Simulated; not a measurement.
# Al2H2 (singlet): from Hartree-Fock to the top rungs at distance Al1–H3 = 1.747 Å, 6-31G

Aim: climb from Hartree-Fock through coupled cluster and multireference methods for Al2H2 (singlet) at one geometry and basis, and see what each rung misses.

Computed with an electronic-structure code, Gaussian basis. Level: 6-31G, core rule «outside noble gas», up to 10 orbitals frozen.

Plan: UHF; CCSD(T) on RHF; CCSD(T) on UHF; BCCD(T) on RHF; CISD; CCSDT(Q) on RHF; CCSDT(Q) on UHF; CCSDTQ on RHF; CASSCF and MRCISD+Q, 2 electrons in 2 orbitals; CASSCF and NEVPT2, 2 electrons in 2 orbitals; CASSCF and MRCISD+Q, 8 electrons in 10 orbitals; CASSCF and NEVPT2, 8 electrons in 10 orbitals; Full CI.

20 further runs of the same task are left out: 13 that didn't finish, 7 set aside as unsound or not needed.

**1. What is computed**

The geometry derives from a PBE0/def2-TZVP stationary point (not a proven minimum). One bond is set to the value named and the two fragments are kept rigid.

4 atoms, charge 0, spin multiplicity 1.

Atoms are counted from 1 here; the program's logs count them from 0.

Bond lengths: Al1–Al2 2.635 Å, Al1–H3 1.747 Å, Al2–H4 1.622 Å. Angles: Al2–Al1–H3 120.2°, Al1–Al2–H4 120.2°.

In the tables R marks a restricted determinant and U an unrestricted one; 'valence' is the active space of 8 electrons in 10 orbitals; 'pair' is the active space of 2 electrons in 2 orbitals; energies count from the table's Hartree-Fock row.

**2. UHF**

in.yaml reads:

```yaml
crystal:
  periodic: [false, false, false]
  atoms:
    - {symbol: Al, position_ang: [0.000000, -0.155298, 1.307042]}
    - {symbol: Al, position_ang: [0.000000, 0.151710, -1.309736]}
    - {symbol: H, position_ang: [0.000000, 1.241746, 2.355983]}
    - {symbol: H, position_ang: [0.000000, -1.145692, -2.283863]}
basis:
  gaussian: {orbitals: 6-31G}
magnetization: {spin_polarized: true, initial_magnetization: 0}
hamiltonian: {xc: hf}
output: {orbitals: {seedname: orbitals}}
```

Launch:

```console
dft run in.yaml --threads 1 --pin off --events-out ev --progress --plain --max-ram 2393MiB
```

The program printed:

```text
Functional definition: HF
  name "HF"
  cite "Fock, Z. Phys. 61, 126 (1930) doi:10.1007/BF01340294"
  parent pbe
  exchange = exact_x
  correlation = 0
340 factors; integrals over basis functions are off by at most 1.5e-4 eV
mean field evaluation 1: about -13193.1369 eV, gradient 5.3e0 eV
mean field evaluation 2: about -13193.1390 eV, gradient 5.3e0 eV
mean field evaluation 4: about -13193.6404 eV, gradient 4.3e-1 eV
mean field evaluation 8: about -13193.6457 eV, gradient 4.4e-4 eV
mean field evaluation 16: about -13193.9305 eV, gradient 1.6e-1 eV
mean field evaluation 32: about -13193.8780 eV, gradient 5.4e-1 eV
mean field evaluation 64: about -13193.9238 eV, gradient 2.6e-1 eV
mean field evaluation 96: about -13193.9328 eV, gradient 1.9e-5 eV
mean field -13193.93282966 eV, -484.8680883211 hartree, gradient 1.9e-5 eV, S^2 0.660558; 4 other end points of the search recorded, 0 dependent functions left out
reference -13193.93282966 eV, -484.8680883211 hartree; 14, 14 occupied and 16, 16 virtual orbitals, 340 factors
Total energy: -13193.93282966 eV, -484.8680883211 hartree
```

Run time: 0.45 s. Hardware: 1 thread of Arm Neoverse V1, shared host.

From the report: ⟨S²⟩ of the determinant 0.661 (pure singlet: 0.00). The determinant is far from a pure spin state, so its energy mixes those of several spin states (harmless only where they are near-degenerate, as at dissociation).

The unrestricted solution breaks the spin symmetry, so the restricted determinant is unstable here.

**3. CCSD(T) on RHF**

Changes to in.yaml since step 2:

```diff
@@ -9,4 +9,3 @@
   gaussian: {orbitals: 6-31G}
-magnetization: {spin_polarized: true, initial_magnetization: 0}
-hamiltonian: {xc: hf}
-output: {orbitals: {seedname: orbitals}}
+magnetization: {spin_polarized: false}
+correlation: {method: ccsd_t, electrons: outside_noble_gas}
```

Launched as before.

The program printed:

```text
Functional definition: HF
  name "HF"
  cite "Fock, Z. Phys. 61, 126 (1930) doi:10.1007/BF01340294"
  parent pbe
  exchange = exact_x
  correlation = 0
340 factors; integrals over basis functions are off by at most 1.5e-4 eV
mean field evaluation 1: about -13193.1369 eV, gradient 7.6e0 eV
mean field evaluation 2: about -13193.1390 eV, gradient 7.6e0 eV
mean field evaluation 4: about -13193.6404 eV, gradient 6.0e-1 eV
mean field evaluation 8: about -13193.6457 eV, gradient 5.7e-4 eV
mean field evaluation 16: about -13193.6457 eV, gradient 1.5e-6 eV
mean field evaluation 32: about -13190.4355 eV, gradient 8.4e-2 eV
mean field -13193.64570056 eV, -484.8575365213 hartree, gradient 1.5e-6 eV, S^2 0.000000; 1 other end points of the search recorded, 0 dependent functions left out; unrestricted orbitals would lower it
determinant -13193.64570056 eV, -484.8575365213 hartree, with singles and doubles -13196.38976280 eV, -484.9583789487 hartree
determinant -13190.43559443 eV, -484.7395672969 hartree, with singles and doubles -13193.65497415 eV, -484.8578773196 hartree
10 core orbitals not correlated: weight in the atoms' cores, before any rotation towards them, 1.000 or more for the frozen orbitals, at most 0.000 for the correlated occupied ones
reference -13193.64570056 eV, -484.8575365213 hartree; 4, 4 occupied and 16, 16 virtual orbitals, 340 factors
second order -1.86032801 eV of doubles, -0.00000000 eV of singles
cycle   1  -2.74351412 eV  change    5.5e-4 eV  update   8.4e-4
cycle   2  -2.74309466 eV  change    4.2e-4 eV  update   5.0e-4
cycle   3  -2.74290837 eV  change    1.9e-4 eV  update   2.1e-4
cycle   4  -2.74292030 eV  change   -1.2e-5 eV  update   7.5e-5
cycle   5  -2.74299411 eV  change   -7.4e-5 eV  update   2.7e-5
cycle   6  -2.74302686 eV  change   -3.3e-5 eV  update   7.8e-6
cycle   7  -2.74303199 eV  change   -5.1e-6 eV  update   2.0e-6
perturbative correction -0.07048992 eV, -0.0025904567 hartree
Total energy: -13196.45922247 eV, -484.9609315443 hartree
```

Run time: 0.39 s. Hardware: 1 thread of Arm Neoverse V1, shared host.

From the report: correlation -2.8135 eV; T1 0.030; largest double amplitude 0.23.

**4. CCSD(T) on UHF**

Changes to in.yaml since step 3:

```diff
@@ -9,3 +9,3 @@
   gaussian: {orbitals: 6-31G}
-magnetization: {spin_polarized: false}
+magnetization: {spin_polarized: true, initial_magnetization: 0}
 correlation: {method: ccsd_t, electrons: outside_noble_gas}
```

The command is unchanged.

The program printed:

```text
Functional definition: HF
  name "HF"
  cite "Fock, Z. Phys. 61, 126 (1930) doi:10.1007/BF01340294"
  parent pbe
  exchange = exact_x
  correlation = 0
340 factors; integrals over basis functions are off by at most 1.5e-4 eV
mean field evaluation 1: about -13193.1369 eV, gradient 5.3e0 eV
mean field evaluation 2: about -13193.1390 eV, gradient 5.3e0 eV
mean field evaluation 4: about -13193.6404 eV, gradient 4.3e-1 eV
mean field evaluation 8: about -13193.6457 eV, gradient 4.4e-4 eV
mean field evaluation 16: about -13193.9310 eV, gradient 1.2e-1 eV
mean field evaluation 32: about -13193.7913 eV, gradient 8.5e-1 eV
mean field evaluation 64: about -13193.9328 eV, gradient 7.6e-6 eV
mean field evaluation 96: about -13193.9320 eV, gradient 8.6e-2 eV
mean field evaluation 128: about -13191.8042 eV, gradient 3.6e0 eV
mean field evaluation 160: about -13192.9637 eV, gradient 1.5e-1 eV
mean field evaluation 192: about -13192.9757 eV, gradient 4.2e-3 eV
mean field evaluation 224: about -13191.5099 eV, gradient 3.2e-2 eV
mean field evaluation 256: about -13190.0483 eV, gradient 3.5e0 eV
mean field evaluation 288: about -13190.4404 eV, gradient 1.1e-1 eV
mean field evaluation 320: about -13190.7394 eV, gradient 3.9e-2 eV
mean field evaluation 352: about -13191.5115 eV, gradient 5.4e-2 eV
mean field evaluation 384: about -13190.5711 eV, gradient 7.9e-3 eV
mean field evaluation 416: about -13191.5096 eV, gradient 8.8e-2 eV
mean field evaluation 448: about -13190.4356 eV, gradient 3.7e-3 eV
mean field -13193.93282966 eV, -484.8680883211 hartree, gradient 6.4e-7 eV, S^2 0.660559; 15 other end points of the search recorded, 0 dependent functions left out
determinant -13193.93282966 eV, -484.8680883211 hartree, with singles and doubles -13196.33409300 eV, -484.9563331214 hartree
determinant -13192.97569533 eV, -484.8329142831 hartree, with singles and doubles -13195.46224250 eV, -484.9242932062 hartree
determinant -13191.50993410 eV, -484.7790485516 hartree, with singles and doubles -13194.95695641 eV, -484.9057242852 hartree
determinant -13190.84417868 eV, -484.7545824911 hartree, with singles and doubles -13193.30072724 eV, -484.8448589857 hartree
determinant -13190.73952084 eV, -484.7507363866 hartree, with singles and doubles -13193.30911100 eV, -484.8451670833 hartree
determinant -13190.57114827 eV, -484.7445488087 hartree, with singles and doubles -13193.61183547 eV, -484.8562920023 hartree
determinant -13190.43559446 eV, -484.7395672980 hartree, with singles and doubles -13193.65369920 eV, -484.8578304660 hartree
determinant -13193.64570056 eV, -484.8575365213 hartree, with singles and doubles -13196.38976389 eV, -484.9583789886 hartree
10 core orbitals not correlated: weight in the atoms' cores, before any rotation towards them, 1.000 or more for the frozen orbitals, at most 0.000 for the correlated occupied ones
reference -13193.93282966 eV, -484.8680883211 hartree; 4, 4 occupied and 16, 16 virtual orbitals, 340 factors
second order -1.46042718 eV of doubles, -0.00000000 eV of singles
cycle   1  -2.39948514 eV  change    1.8e-3 eV  update   7.4e-3
cycle   2  -2.40067862 eV  change   -1.2e-3 eV  update   5.1e-3
cycle   3  -2.40268670 eV  change   -2.0e-3 eV  update   3.6e-3
cycle   4  -2.40586356 eV  change   -3.2e-3 eV  update   2.7e-3
cycle   5  -2.41270081 eV  change   -6.8e-3 eV  update   2.1e-3
cycle   6  -2.41868975 eV  change   -6.0e-3 eV  update   1.2e-3
cycle   7  -2.42009831 eV  change   -1.4e-3 eV  update   4.8e-4
cycle   8  -2.42007467 eV  change    2.4e-5 eV  update   1.9e-4
cycle   9  -2.42008175 eV  change   -7.1e-6 eV  update   8.2e-5
cycle  10  -2.42011427 eV  change   -3.3e-5 eV  update   3.6e-5
cycle  11  -2.42015642 eV  change   -4.2e-5 eV  update   1.6e-5
cycle  12  -2.42015849 eV  change   -2.1e-6 eV  update   6.1e-6
perturbative correction -0.08513690 eV, -0.0031287234 hartree
Total energy: -13196.43812505 eV, -484.9601562287 hartree
```

It took 1.8 s on 1 thread of Arm Neoverse V1, shared host.

From the report: ⟨S²⟩ of the determinant 0.661 (pure singlet: 0.00); correlation -2.5053 eV; T1 0.102; largest double amplitude 0.27. The determinant is far from a pure spin state, so its energy mixes those of several spin states (harmless only where they are near-degenerate, as at dissociation).

**5. BCCD(T) on RHF**

Changes to in.yaml since step 4:

```diff
@@ -9,3 +9,3 @@
   gaussian: {orbitals: 6-31G}
-magnetization: {spin_polarized: true, initial_magnetization: 0}
-correlation: {method: ccsd_t, electrons: outside_noble_gas}
+magnetization: {spin_polarized: false}
+correlation: {method: bccd_t, electrons: outside_noble_gas}
```

Launched as before.

The program printed:

```text
Functional definition: HF
  name "HF"
  cite "Fock, Z. Phys. 61, 126 (1930) doi:10.1007/BF01340294"
  parent pbe
  exchange = exact_x
  correlation = 0
340 factors; integrals over basis functions are off by at most 1.5e-4 eV
mean field evaluation 1: about -13193.1369 eV, gradient 7.6e0 eV
mean field evaluation 2: about -13193.1390 eV, gradient 7.6e0 eV
mean field evaluation 4: about -13193.6404 eV, gradient 6.0e-1 eV
mean field evaluation 8: about -13193.6457 eV, gradient 5.7e-4 eV
mean field evaluation 16: about -13193.6457 eV, gradient 1.5e-6 eV
mean field evaluation 32: about -13190.4355 eV, gradient 8.4e-2 eV
mean field -13193.64570056 eV, -484.8575365213 hartree, gradient 1.5e-6 eV, S^2 0.000000; 1 other end points of the search recorded, 0 dependent functions left out; unrestricted orbitals would lower it
determinant -13193.64570056 eV, -484.8575365213 hartree, with singles and doubles -13196.38976280 eV, -484.9583789487 hartree
determinant -13190.43559443 eV, -484.7395672969 hartree, with singles and doubles -13193.65497415 eV, -484.8578773196 hartree
10 core orbitals not correlated: weight in the atoms' cores, before any rotation towards them, 1.000 or more for the frozen orbitals, at most 0.000 for the correlated occupied ones
reference -13193.64570056 eV, -484.8575365213 hartree; 4, 4 occupied and 16, 16 virtual orbitals, 340 factors
second order -1.86032801 eV of doubles, -0.00000000 eV of singles
cycle   1  -2.73865819 eV  change    5.4e-3 eV  update   7.7e-3
cycle   2  -2.73502535 eV  change    3.6e-3 eV  update   2.2e-3
cycle   3  -2.73271872 eV  change    2.3e-3 eV  update   1.1e-3
cycle   4  -2.73235266 eV  change    3.7e-4 eV  update   4.5e-4
cycle   5  -2.73240805 eV  change   -5.5e-5 eV  update   1.8e-4
cycle   6  -2.73247210 eV  change   -6.4e-5 eV  update   7.3e-5
cycle   7  -2.73250636 eV  change   -3.4e-5 eV  update   3.2e-5
cycle   8  -2.73251273 eV  change   -6.4e-6 eV  update   1.2e-5
cycle   9  -2.73251049 eV  change    2.2e-6 eV  update   4.5e-6
perturbative correction -0.07860498 eV, -0.0028886796 hartree
Total energy: -13196.45681602 eV, -484.9608431091 hartree
```

Run time: 0.45 s. Hardware: 1 thread of Arm Neoverse V1, shared host.

From the report: correlation -2.8111 eV; largest double amplitude 0.23.

**6. CISD**

Changes to in.yaml since step 5:

```diff
@@ -9,3 +9,2 @@
   gaussian: {orbitals: 6-31G}
-magnetization: {spin_polarized: false}
-correlation: {method: bccd_t, electrons: outside_noble_gas}
+correlation: {active_space: {ras: {orbitals: [4, 0, 16], electrons: 8, max_holes: 2, max_particles: 2}, fixed_orbitals: true}}
```

The command is unchanged.

The program printed:

```text
Functional definition: HF
  name "HF"
  cite "Fock, Z. Phys. 61, 126 (1930) doi:10.1007/BF01340294"
  parent pbe
  exchange = exact_x
  correlation = 0
340 factors; integrals over basis functions are off by at most 1.5e-4 eV
mean field evaluation 1: about -13193.1369 eV, gradient 7.6e0 eV
mean field evaluation 2: about -13193.1390 eV, gradient 7.6e0 eV
mean field evaluation 4: about -13193.6404 eV, gradient 6.0e-1 eV
mean field evaluation 8: about -13193.6457 eV, gradient 5.7e-4 eV
mean field -13193.64570056 eV, -484.8575365213 hartree, gradient 1.5e-6 eV, S^2 0.000000; 0 other end points of the search recorded, 0 dependent functions left out
reference -13193.64570056 eV, -484.8575365213 hartree; 14, 14 occupied and 16, 16 virtual orbitals, 340 factors
state -13196.18159910 eV, -484.9507290738 hartree
Total energy: -13196.18159910 eV, -484.9507290738 hartree
```

Run time: 0.45 s. Hardware: 1 thread of Arm Neoverse V1, shared host.

From the report: 3,521 determinants.

**7. CCSDT(Q) on RHF**

Changes to in.yaml since step 6:

```diff
@@ -9,2 +9,3 @@
   gaussian: {orbitals: 6-31G}
-correlation: {active_space: {ras: {orbitals: [4, 0, 16], electrons: 8, max_holes: 2, max_particles: 2}, fixed_orbitals: true}}
+magnetization: {spin_polarized: false}
+correlation: {method: ccsdt_q, electrons: outside_noble_gas}
```

The command is unchanged.

The program printed:

```text
Functional definition: HF
  name "HF"
  cite "Fock, Z. Phys. 61, 126 (1930) doi:10.1007/BF01340294"
  parent pbe
  exchange = exact_x
  correlation = 0
612 factors; integrals over basis functions are off by at most 1.9e-7 eV
mean field evaluation 1: about -13193.1366 eV, gradient 7.5e0 eV
mean field evaluation 2: about -13193.1389 eV, gradient 7.6e0 eV
mean field evaluation 4: about -13193.6405 eV, gradient 6.0e-1 eV
mean field evaluation 8: about -13193.6458 eV, gradient 6.0e-4 eV
mean field evaluation 16: about -13193.6458 eV, gradient 1.6e-6 eV
mean field evaluation 32: about -13190.4356 eV, gradient 8.5e-2 eV
mean field -13193.64575811 eV, -484.8575386361 hartree, gradient 1.6e-6 eV, S^2 0.000000; 1 other end points of the search recorded, 0 dependent functions left out; unrestricted orbitals would lower it
determinant -13193.64575811 eV, -484.8575386361 hartree, with singles and doubles -13196.38982650 eV, -484.9583812895 hartree
determinant -13190.43567767 eV, -484.7395703561 hartree, with singles and doubles -13193.65505590 eV, -484.8578803239 hartree
10 core orbitals not correlated: weight in the atoms' cores, before any rotation towards them, 1.000 or more for the frozen orbitals, at most 0.000 for the correlated occupied ones
reference -13193.64575811 eV, -484.8575386361 hartree; 4, 4 occupied and 16, 16 virtual orbitals, 612 factors
second order -1.86036188 eV of doubles, -0.00000000 eV of singles
cycle   1  -2.37223327 eV  change   -5.1e-1 eV  update   9.8e-2
cycle   2  -2.79259931 eV  change   -4.2e-1 eV  update   5.4e-2
cycle   3  -2.83062307 eV  change   -3.8e-2 eV  update   2.0e-2
cycle   4  -2.84044138 eV  change   -9.8e-3 eV  update   1.0e-2
cycle   5  -2.84405062 eV  change   -3.6e-3 eV  update   4.2e-3
cycle   6  -2.84187872 eV  change    2.2e-3 eV  update   1.8e-3
cycle   7  -2.84123404 eV  change    6.4e-4 eV  update   7.1e-4
cycle   8  -2.84170053 eV  change   -4.7e-4 eV  update   3.1e-4
cycle   9  -2.84186560 eV  change   -1.7e-4 eV  update   1.4e-4
cycle  10  -2.84172658 eV  change    1.4e-4 eV  update   8.4e-5
cycle  11  -2.84172504 eV  change    1.5e-6 eV  update   5.3e-5
cycle  12  -2.84172328 eV  change    1.8e-6 eV  update   3.0e-5
cycle  13  -2.84175312 eV  change   -3.0e-5 eV  update   1.3e-5
cycle  14  -2.84175480 eV  change   -1.7e-6 eV  update   5.6e-6
cycle  15  -2.84174973 eV  change    5.1e-6 eV  update   2.7e-6
cycle  16  -2.84174879 eV  change    9.5e-7 eV  update   1.1e-6
cycle  17  -2.84174888 eV  change   -9.1e-8 eV  update   5.9e-7
perturbative correction -0.00651176 eV, -0.0002393027 hartree
Total energy: -13196.49401874 eV, -484.9622102838 hartree
```

It took 0.96 s on 1 thread of Arm Neoverse V1, shared host.

From the report: correlation -2.8483 eV; T1 0.031; largest double amplitude 0.26.

**8. CCSDT(Q) on UHF**

Changes to in.yaml since step 7:

```diff
@@ -9,3 +9,3 @@
   gaussian: {orbitals: 6-31G}
-magnetization: {spin_polarized: false}
+magnetization: {spin_polarized: true, initial_magnetization: 0}
 correlation: {method: ccsdt_q, electrons: outside_noble_gas}
```

Launched as before.

The program printed:

```text
Functional definition: HF
  name "HF"
  cite "Fock, Z. Phys. 61, 126 (1930) doi:10.1007/BF01340294"
  parent pbe
  exchange = exact_x
  correlation = 0
612 factors; integrals over basis functions are off by at most 1.9e-7 eV
mean field evaluation 1: about -13193.1366 eV, gradient 5.3e0 eV
mean field evaluation 2: about -13193.1389 eV, gradient 5.3e0 eV
mean field evaluation 4: about -13193.6405 eV, gradient 4.3e-1 eV
mean field evaluation 8: about -13193.6458 eV, gradient 4.6e-4 eV
mean field evaluation 16: about -13193.9306 eV, gradient 1.6e-1 eV
mean field evaluation 32: about -13193.8306 eV, gradient 6.6e-1 eV
mean field evaluation 64: about -13189.4916 eV, gradient 9.2e0 eV
mean field evaluation 96: about -13193.9281 eV, gradient 1.3e-1 eV
mean field evaluation 128: about -13191.5147 eV, gradient 3.9e-1 eV
mean field evaluation 160: about -13192.9723 eV, gradient 7.8e-2 eV
mean field evaluation 192: about -13192.9758 eV, gradient 2.7e-4 eV
mean field evaluation 224: about -13191.5100 eV, gradient 5.0e-3 eV
mean field evaluation 256: about -13192.4569 eV, gradient 2.6e0 eV
mean field evaluation 288: about -13190.4357 eV, gradient 3.3e-4 eV
mean field evaluation 320: about -13190.7396 eV, gradient 9.9e-3 eV
mean field evaluation 352: about -13191.5099 eV, gradient 5.9e-2 eV
mean field evaluation 384: about -13190.5712 eV, gradient 4.3e-3 eV
mean field evaluation 416: about -13191.5099 eV, gradient 2.7e-2 eV
mean field evaluation 448: about -13190.4357 eV, gradient 3.9e-3 eV
mean field -13193.93289313 eV, -484.8680906535 hartree, gradient 2.1e-6 eV, S^2 0.660561; 15 other end points of the search recorded, 0 dependent functions left out
determinant -13193.93289313 eV, -484.8680906535 hartree, with singles and doubles -13196.33415502 eV, -484.9563354006 hartree
determinant -13192.97578608 eV, -484.8329176181 hartree, with singles and doubles -13195.46232505 eV, -484.9242962400 hartree
determinant -13191.50999109 eV, -484.7790506461 hartree, with singles and doubles -13194.95703449 eV, -484.9057271544 hartree
determinant -13190.84428751 eV, -484.7545864905 hartree, with singles and doubles -13193.30082083 eV, -484.8448624248 hartree
determinant -13190.73962996 eV, -484.7507403964 hartree, with singles and doubles -13193.30919473 eV, -484.8451701600 hartree
determinant -13190.57119735 eV, -484.7445506122 hartree, with singles and doubles -13193.61190400 eV, -484.8562945208 hartree
determinant -13190.43567771 eV, -484.7395703574 hartree, with singles and doubles -13193.65378074 eV, -484.8578334625 hartree
determinant -13193.64575811 eV, -484.8575386361 hartree, with singles and doubles -13196.38982827 eV, -484.9583813547 hartree
10 core orbitals not correlated: weight in the atoms' cores, before any rotation towards them, 1.000 or more for the frozen orbitals, at most 0.000 for the correlated occupied ones
reference -13193.93289313 eV, -484.8680906535 hartree; 4, 4 occupied and 16, 16 virtual orbitals, 612 factors
second order -1.46044717 eV of doubles, -0.00000000 eV of singles
cycle   1  -1.89088667 eV  change   -4.3e-1 eV  update   8.3e-2
cycle   2  -2.23307165 eV  change   -3.4e-1 eV  update   5.3e-2
cycle   3  -2.30333107 eV  change   -7.0e-2 eV  update   3.7e-2
cycle   4  -2.39471753 eV  change   -9.1e-2 eV  update   3.1e-2
cycle   5  -2.50784515 eV  change   -1.1e-1 eV  update   2.3e-2
cycle   6  -2.52978537 eV  change   -2.2e-2 eV  update   1.2e-2
cycle   7  -2.54140503 eV  change   -1.2e-2 eV  update   7.1e-3
cycle   8  -2.55059868 eV  change   -9.2e-3 eV  update   3.1e-3
cycle   9  -2.55173653 eV  change   -1.1e-3 eV  update   1.9e-3
cycle  10  -2.55067083 eV  change    1.1e-3 eV  update   9.6e-4
cycle  11  -2.55227799 eV  change   -1.6e-3 eV  update   5.6e-4
cycle  12  -2.55268588 eV  change   -4.1e-4 eV  update   3.3e-4
cycle  13  -2.55265152 eV  change    3.4e-5 eV  update   1.8e-4
cycle  14  -2.55266201 eV  change   -1.0e-5 eV  update   1.0e-4
cycle  15  -2.55258237 eV  change    8.0e-5 eV  update   6.3e-5
cycle  16  -2.55253795 eV  change    4.4e-5 eV  update   3.0e-5
cycle  17  -2.55254375 eV  change   -5.8e-6 eV  update   1.4e-5
cycle  18  -2.55254850 eV  change   -4.8e-6 eV  update   8.7e-6
cycle  19  -2.55255319 eV  change   -4.7e-6 eV  update   3.6e-6
cycle  20  -2.55255839 eV  change   -5.2e-6 eV  update   2.1e-6
cycle  21  -2.55255988 eV  change   -1.5e-6 eV  update   1.1e-6
cycle  22  -2.55256031 eV  change   -4.4e-7 eV  update   5.3e-7
perturbative correction -0.00846669 eV, -0.0003111450 hartree
Total energy: -13196.49392012 eV, -484.9622066597 hartree
```

It took 4.3 s on 1 thread of Arm Neoverse V1, shared host.

From the report: ⟨S²⟩ of the determinant 0.661 (pure singlet: 0.00); correlation -2.5610 eV; T1 0.120; largest double amplitude 0.33. The determinant is far from a pure spin state, so its energy mixes those of several spin states (harmless only where they are near-degenerate, as at dissociation).

[end of part 1 of 2]
